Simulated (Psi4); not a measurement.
# C5H6 (Cyclopropylacetylene) at HF/def2-SVP

What is the energy change on altering one bond length of C5H6 (Cyclopropylacetylene) at HF/def2-SVP? 

The results are computed with Psi4 1.11.

1 further run of the same task is left out (set aside as unsound or not needed).

**Measured values to compare with.**

NIST CCCBDB quotes, for the gas: dipole moment 0.89 D.

The results are compared with them further down.

### 1 The structure to begin with

C5H6: 11 atoms, total charge 0, spin state singlet. As SMILES, `C#CC1CC1`. Geometry: relaxed at PBE0-D4/def2-TZVP.

Bond lengths: C1–C2 1.202 Å, C2–C3 1.431 Å, C3–C4 1.509 Å, C3–C5 1.509 Å, C4–C5 1.490 Å, C1–H6 1.064 Å, C3–H7 1.085 Å, C4–H8 1.082 Å, C4–H9 1.082 Å, C5–H10 1.082 Å, C5–H11 1.082 Å. Some angles: C1–C2–C3 179.7°, C2–C3–C4 119.7°, C2–C3–C5 119.7°, C4–C3–C5 59.2°, C3–C4–C5 60.4°, C3–C5–C4 60.4°, C2–C1–H6 179.9°, C2–C3–H7 114.7°, C4–C3–H7 116.2°, C5–C3–H7 116.2°.

### 2 The energy at HF/def2-SVP

Input file job.dat:

```
memory 1600 mb

molecule {
  0 1
  C     -0.880050     2.330670     0.192200
  C     -0.254180     1.307990     0.273320
  C      0.486500     0.087680     0.365950
  C     -0.242610    -1.233110     0.349850
  C      0.570800    -0.827780    -0.830320
  H     -1.432660     3.237020     0.121880
  H      1.369910     0.139390     0.993060
  H      0.137270    -2.012830     0.997560
  H     -1.320260    -1.192890     0.263260
  H      1.516390    -1.325460    -1.003400
  H      0.048890    -0.510660    -1.723360
  symmetry c1
  no_reorient
  no_com
}

set {
  basis def2-SVP
  puream true
  e_convergence 1e-09
  d_convergence 1e-08
  scf_type pk
}

e_tot, wfn = energy('scf', return_wfn=True)
print_variables()
```

Run with:

```sh
$ psi4 job.dat job.out -n 1
```

job.out:

```text
[...]
  Running in c1 symmetry.
[...]
  Nuclear repulsion =  148.069334967839268
[...]
  Multiplicity = 1
[...]
  Nalpha       = 18
  Nbeta        = 18
[...]
    Number of basis functions: 100
[...]
   @RHF iter   1:  -192.50214041695989   -5.15320e-01   3.61401e-03 DIIS/ADIIS
[...]
   @RHF iter  12:  -192.59268569446363   -8.86757e-12   8.89108e-09 DIIS
[...]
    Orbital Energies [Eh]
    ---------------------
    Doubly Occupied:
       1A    -11.258055     2A    -11.243514     3A    -11.242861
       4A    -11.234387     5A    -11.223757     6A     -1.158425
       7A     -1.009222     8A     -0.860466     9A     -0.825181
      10A     -0.720557    11A     -0.685845    12A     -0.656148
      13A     -0.559110    14A     -0.528652    15A     -0.481216
      16A     -0.462810    17A     -0.382205    18A     -0.360986
[...]
  @RHF Final Energy:  -192.59268569446363
   => Energetics <=
    Nuclear Repulsion Energy =            148.0693349678392678
    One-Electron Energy =                -551.5372487660063143
    Two-Electron Energy =                 210.8752281037034209
    Total Energy =                       -192.5926856944636256
[...]
 Multipole Moments:
 ------------------------------------------------------------------------------------
     Multipole            Electronic (a.u.)      Nuclear  (a.u.)        Total (a.u.)
 ------------------------------------------------------------------------------------
 L = 1.  Multiply by 2.5417464519 to convert [e a0] to [Debye]
 Dipole X            :          3.1170206           -3.0192154            0.0978052
 Dipole Y            :        -16.0552893           15.7362597           -0.3190296
 Dipole Z            :         -3.3584284            3.3164694           -0.0419591
 Magnitude           :                                                    0.3363128
[...]
```

Wall time 3.3 s (1 thread of Intel Xeon Platinum 8488C (Sapphire Rapids), shared host); peak memory 0.38 GiB.

### 3 The distorted shape at the same level

Input file job.inp:

```
memory 1.6 GB

molecule molecule1 {
  C     -1.472590     3.306911     0.118097
  C     -0.846720     2.284231     0.199217
  C      0.486500     0.087680     0.365950
  C     -0.242610    -1.233110     0.349850
  C      0.570800    -0.827780    -0.830320
  H     -2.025200     4.213261     0.047777
  H      1.369910     0.139390     0.993060
  H      0.137270    -2.012830     0.997560
  H     -1.320260    -1.192890     0.263260
  H      1.516390    -1.325460    -1.003400
  H      0.048890    -0.510660    -1.723360
  units angstrom
  symmetry c1
}

set reference rhf
set puream true
set e_convergence 1e-09
set d_convergence 1e-08
set scf_type pk

result, w = energy('scf/def2-SVP', return_wfn=True)
oeprop(w, 'WIBERG_LOWDIN_INDICES', 'MULLIKEN_CHARGES', 'QUADRUPOLE', title='SCF')
```

Run with:

```sh
$ psi4 -i job.inp -o job.out -n 1
```

job.out:

```text
[...]
  Running in c1 symmetry.
[...]
  Nuclear repulsion =  130.281265405616665
[...]
  Multiplicity = 1
[...]
  Nalpha       = 18
  Nbeta        = 18
[...]
    Number of basis functions: 100
[...]
   @RHF iter   1:  -192.29090236889897   -1.12425e+00   3.87119e-03 ADIIS/DIIS
[...]
   @RHF iter  13:  -192.39303305010645   -2.56364e-11   8.42178e-09 DIIS
[...]
    Orbital Energies [Eh]
    ---------------------
    Doubly Occupied:
       1A    -11.369013     2A    -11.284143     3A    -11.283499
       4A    -11.221470     5A    -11.187330     6A     -1.184387
       7A     -0.958275     8A     -0.860222     9A     -0.832612
      10A     -0.710803    11A     -0.675843    12A     -0.657223
      13A     -0.560362    14A     -0.499969    15A     -0.485161
      16A     -0.400100    17A     -0.358774    18A     -0.358280
[...]
  @RHF Final Energy:  -192.39303305010645
   => Energetics <=
    Nuclear Repulsion Energy =            130.2812654056166650
    One-Electron Energy =                -515.5736692959696938
    Two-Electron Energy =                 192.8993708402466041
    Total Energy =                       -192.3930330501064532
[...]
 Multipole Moments:
 ------------------------------------------------------------------------------------
     Multipole            Electronic (a.u.)      Nuclear  (a.u.)        Total (a.u.)
 ------------------------------------------------------------------------------------
 L = 1.  Multiply by 2.5417464519 to convert [e a0] to [Debye]
 Dipole X            :         -0.5473021            1.3051745            0.7578724
 Dipole Y            :          2.4873484           -4.2843474           -1.7969990
 Dipole Z            :          0.4758849           -0.5692831           -0.0933983
 Magnitude           :                                                    1.9525110
 L = 2.  Multiply by 1.3450342976 to convert [e a0^2] to [Debye ang]
 Quadrupole XX       :       -123.6986003          102.4648805          -21.2337197
 Quadrupole XY       :        159.3116288         -161.7633301           -2.4517013
[...]
  Mulliken Charges: (a.u.)
   Center  Symbol    Alpha    Beta     Spin     Total
       1     C     3.15118  3.15118  0.00000 -0.30235
       2     C     3.07545  3.07545  0.00000 -0.15089
       3     C     2.97608  2.97608  0.00000  0.04785
       4     C     3.04611  3.04611  0.00000 -0.09222
       5     C     3.04606  3.04606  0.00000 -0.09211
       6     H     0.46973  0.46973  0.00000  0.06054
       7     H     0.43929  0.43929  0.00000  0.12141
       8     H     0.45622  0.45622  0.00000  0.08756
       9     H     0.44184  0.44184  0.00000  0.11632
      10     H     0.45623  0.45623  0.00000  0.08755
      11     H     0.44183  0.44183  0.00000  0.11634
[...]
```

It took 3 s on 1 thread of Intel Xeon Platinum 8488C (Sapphire Rapids), shared host; peak memory 0.37 GiB.

### 4 Results

At HF/def2-SVP:

| quantity | value |
| --- | --- |
| first shape: total energy | -192.59269 Eh |
| first shape: dipole moment | 0.85 D |
| first shape: HOMO energy | -9.82 eV |
| first shape: LUMO energy | 4.69 eV |
| first shape: HOMO–LUMO gap | 14.51 eV |
| distorted shape: total energy | -192.39303 Eh |
| distorted shape: dipole moment | 4.96 D |
| distorted shape: HOMO energy | -9.75 eV |
| distorted shape: LUMO energy | 0.59 eV |
| distorted shape: HOMO–LUMO gap | 10.34 eV |
| energy change with the C2–C3 bond stretched from 1.431 to 2.575 Å | 5.433 eV |

In words: One bond (distorted shape) is far stretched, which a spin-restricted single reference describes badly; a broken-symmetry solution may lie lower. With the C2–C3 bond stretched from 1.431 to 2.575 Å the energy rises by 5.43 eV (524 kJ/mol). The first shape isn't relaxed at this level, so the change isn't measured from a minimum. A restricted reference can't describe the breaking bond well at this length. The measured dipole moment is 0.89 D (NIST CCCBDB); the computed value is 0.04 D (4 %) too low. Mulliken charges (distorted shape) run from -0.30 on C1 to +0.12 on H7; they depend strongly on the basis.
